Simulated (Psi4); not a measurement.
**C3H6S (propylene sulfide) at SVWN5/6-31G(d) (spherical functions)**

What is the vertical ionisation energy of C3H6S (propylene sulfide) at SVWN5/6-31G* (spherical functions)? 

The results are computed with Psi4 1.11.

1 further run of the same task is left out (set aside as unsound or not needed).

**Experimental background.**

NIST CCCBDB quotes, for the gas: dipole moment 1.95 D.

The runs below are set against these values where they give the same quantity.

**1. The structure to begin with**

The species is C3H6S (10 atoms), meant as a singlet with charge 0. As SMILES, `CC1CS1`. Geometry: relaxed at PBE0-D4/def2-TZVP.

Bond lengths: C1–C2 1.500 Å, C2–C3 1.478 Å, C2–S4 1.812 Å, C3–S4 1.804 Å, C1–H5 1.092 Å, C1–H6 1.092 Å, C1–H7 1.095 Å, C2–H8 1.087 Å, C3–H9 1.085 Å, C3–H10 1.084 Å. Some angles: C1–C2–C3 120.3°, C1–C2–S4 118.6°, C3–C2–S4 65.6°, C2–C3–S4 66.2°, C2–S4–C3 48.2°, C1–C2–H8 115.2°, C3–C2–H8 115.5°, S4–C2–H8 112.5°, C2–C1–H5 111.2°, C2–C1–H6 110.6°.

**2. Energy and gradient at SVWN5/6-31G(d) (spherical functions)**

Contents of job.dat:

```
memory 2.2 GB

molecule {
  0 1
  C     -1.45860401     1.84337114     0.29704605
  C      0.16007870    -0.07636383    -1.01616243
  C      1.71556896    -1.85998184     0.46657338
  S     -0.91749983    -3.32448179    -1.12920585
  H     -3.03435214     2.43168068    -0.89695851
  H     -2.23182324     1.06633466     2.04449469
  H     -0.34292860     3.52401797     0.75757231
  H      0.97902931     0.54221912    -2.79462148
  H      1.56042245    -1.77452842     2.50976416
  H      3.57010839    -2.37228659    -0.23852123
  units bohr
  symmetry c1
}

set globals {
  basis 6-31G*
  puream true
  e_convergence 1e-09
  d_convergence 1e-08
  scf_type pk
  dft_radial_points 99
  dft_spherical_points 590
}

result, w = gradient("scf", dft_functional={"name": "SVWN5", "x_functionals": {"LDA_X": {}}, "c_functionals": {"LDA_C_VWN": {}}}, return_wfn=True)
oeprop(w, "WIBERG_LOWDIN_INDICES", "LOWDIN_CHARGES", "DIPOLE")
```

Launch:

```sh
$ psi4 -n 1 job.dat job.out
```

job.out, shortened:

```text
[...]
  Running in c1 symmetry.
[...]
  Nuclear repulsion =  161.000948948537257
[...]
  Multiplicity = 1
[...]
  Nalpha       = 20
  Nbeta        = 20
[...]
    Number of basis functions: 72
[...]
   @RKS iter   1:  -513.12918206984341    2.41196e-01   1.27491e-02 ADIIS/DIIS
[...]
   @RKS iter  12:  -513.58926589896328   -1.69393e-11   8.67018e-09 DIIS
[...]
    Orbital Energies [Eh]
    ---------------------
    Doubly Occupied:
       1A    -87.685295     2A     -9.820291     3A     -9.808545
       4A     -9.772166     5A     -7.619664     6A     -5.677849
       7A     -5.673900     8A     -5.664535     9A     -0.798336
      10A     -0.654502    11A     -0.553881    12A     -0.520111
      13A     -0.441725    14A     -0.400533    15A     -0.375847
      16A     -0.349904    17A     -0.326687    18A     -0.281305
      19A     -0.268007    20A     -0.187920
[...]
  @RKS Final Energy:  -513.58926589896328
   => Energetics <=
    Nuclear Repulsion Energy =            161.0009489485372569
    One-Electron Energy =               -1027.0162249232389513
    Two-Electron Energy =                 394.1383573322449365
    DFT Exchange-Correlation Energy =     -41.7123472565064901
    Empirical Dispersion Energy =           0.0000000000000000
    VV10 Nonlocal Energy =                  0.0000000000000000
    Total Energy =                       -513.5892658989632764
[...]
  -Total Gradient:
     Atom            X                  Y                   Z
    ------   -----------------  -----------------  -----------------
       1       -0.007026768024     0.007039138706     0.005207339361
       2        0.003698336074    -0.002590886604    -0.007698505632
       3        0.005045402977    -0.002896584685     0.004087188511
       4        0.005232009983     0.005967385931     0.001933839280
       5        0.006576973670    -0.002342818677     0.004641184827
       6        0.003290757670     0.003649639924    -0.007388039840
       7       -0.004320524512    -0.006695737422    -0.001887615891
       8       -0.003891750975    -0.003340187000     0.008060332290
       9        0.000432649851    -0.000820412807    -0.009819337499
      10       -0.009037967658     0.002028141863     0.002869699090
[...]
 Multipole Moments:
 ------------------------------------------------------------------------------------
     Multipole            Electronic (a.u.)      Nuclear  (a.u.)        Total (a.u.)
 ------------------------------------------------------------------------------------
 L = 1.  Multiply by 2.5417464519 to convert [e a0] to [Debye]
 Dipole X            :         -0.7608520            1.1980457            0.4371938
 Dipole Y            :         -5.1375753            5.8491614            0.7115861
 Dipole Z            :         -1.9659851            2.1944892            0.2285041
 Magnitude           :                                                    0.8658564
[...]
```

Run time: 9.9 s. Hardware: 1 thread of AMD EPYC 9B45 (Zen 5), shared host; peak memory 0.55 GiB.

**3. The doublet cation at the same level**

Contents of calc.in:

```
memory 2.2 GB

molecule {
  1 2
  C     -0.771860     0.975470     0.157190
  C      0.084710    -0.040410    -0.537730
  C      0.907840    -0.984260     0.246900
  S     -0.485520    -1.759240    -0.597550
  H     -1.605710     1.286790    -0.474650
  H     -1.181030     0.564280     1.081900
  H     -0.181470     1.864830     0.400890
  H      0.518080     0.286930    -1.478850
  H      0.825740    -0.939040     1.328110
  H      1.889220    -1.255360    -0.126220
  units angstrom
  symmetry c1
}

set {
  basis                6-31G*
  reference            uks
  puream               true
  e_convergence        1e-09
  d_convergence        1e-08
  scf_type             pk
  dft_radial_points    99
  dft_spherical_points 590
  maxiter              100
}

e, wfn = gradient('scf', dft_functional={"name": "SVWN5", "x_functionals": {"LDA_X": {}}, "c_functionals": {"LDA_C_VWN": {}}}, return_wfn=True)
oeprop(wfn, 'MAYER_INDICES', 'WIBERG_LOWDIN_INDICES', 'MULLIKEN_CHARGES', title='SCF')
```

Launch:

```sh
$ psi4 -n 1 calc.in calc.out
```

calc.out, shortened:

```text
[...]
  Running in c1 symmetry.
[...]
  Nuclear repulsion =  161.000948939061118
[...]
  Multiplicity = 2
[...]
  Nalpha       = 20
  Nbeta        = 19
[...]
    Number of basis functions: 72
[...]
   @UKS iter   1:  -512.82041435533483    5.49964e-01   1.26509e-02 ADIIS/DIIS
[...]
   @UKS iter  14:  -513.26548053232000   -2.16005e-12   5.15480e-09 DIIS
[...]
   @S^2 Observed:                7.519470669E-01
[...]
  @UKS Final Energy:  -513.26548053232000
   => Energetics <=
    Nuclear Repulsion Energy =            161.0009489390611179
    One-Electron Energy =               -1016.7022920611010477
    Two-Electron Energy =                 383.8321406522532016
    DFT Exchange-Correlation Energy =     -41.3962780625333124
    Empirical Dispersion Energy =           0.0000000000000000
    VV10 Nonlocal Energy =                  0.0000000000000000
    Total Energy =                       -513.2654805323199980
[...]
 Multipole Moments:
 ------------------------------------------------------------------------------------
     Multipole            Electronic (a.u.)      Nuclear  (a.u.)        Total (a.u.)
 ------------------------------------------------------------------------------------
 L = 1.  Multiply by 2.5417464519 to convert [e a0] to [Debye]
 Dipole X            :         -0.7642040            1.1980457            0.4338418
 Dipole Y            :         -5.7209218            5.8491614            0.1282397
 Dipole Z            :         -2.1308372            2.1944892            0.0636520
 Magnitude           :                                                    0.4568541
[...]
  -Total Gradient:
     Atom            X                  Y                   Z
    ------   -----------------  -----------------  -----------------
       1        0.005577753761     0.013223124556     0.006034522729
       2       -0.006265369711    -0.010646362219    -0.014291927801
       3        0.010011164845    -0.009321554777     0.009435082918
       4       -0.000159710859     0.002827244897    -0.001656644791
       5        0.006155203909    -0.004148615750     0.004503849249
       6        0.003351632999     0.001105978552    -0.008733791071
       7       -0.007643356024    -0.004609551192    -0.000071904889
       8       -0.001915743357    -0.000853481767     0.013801377232
       9        0.001832574747     0.004817787075    -0.013527987743
      10       -0.010944889255     0.007602937063     0.004513328552
[...]
```

It took 17 s on 1 thread of AMD EPYC 9B45 (Zen 5), shared host; peak memory 0.55 GiB.

**4. Outcome**

At SVWN5/6-31G* (spherical functions):

```
                                          quantity          value
                       singlet C3H6S: total energy  -513.58927 Eh
                      singlet C3H6S: dipole moment         2.20 D
                        singlet C3H6S: HOMO energy       -5.11 eV
                        singlet C3H6S: LUMO energy       -0.50 eV
                      singlet C3H6S: HOMO–LUMO gap        4.61 eV
           singlet C3H6S: largest force on an atom     0.577 eV/Å
                      doublet cation: total energy  -513.26548 Eh
doublet cation: HOMO energy (highest over α and β)      -13.62 eV
 doublet cation: LUMO energy (lowest over α and β)      -12.45 eV
                              doublet cation: ⟨S²⟩          0.752
          doublet cation: largest force on an atom     0.971 eV/Å
vertical ionisation energy (to the doublet cation)       8.811 eV
```

What this shows: Removing an electron at fixed nuclei costs 8.81 eV (203 kcal/mol). The largest force (singlet C3H6S) is 0.58 eV/Å: the shape isn't a stationary point for this species at this level. −ε(HOMO) before ionisation, 5.11 eV, is 3.70 eV below this ionisation energy. At SVWN5/6-31G*: The measured dipole moment is 1.95 D (NIST CCCBDB); the computed value is 0.25 D (13 %) too high. Mulliken charges (doublet cation) run from -0.56 on C1 to +0.59 on S4; they depend strongly on the basis.
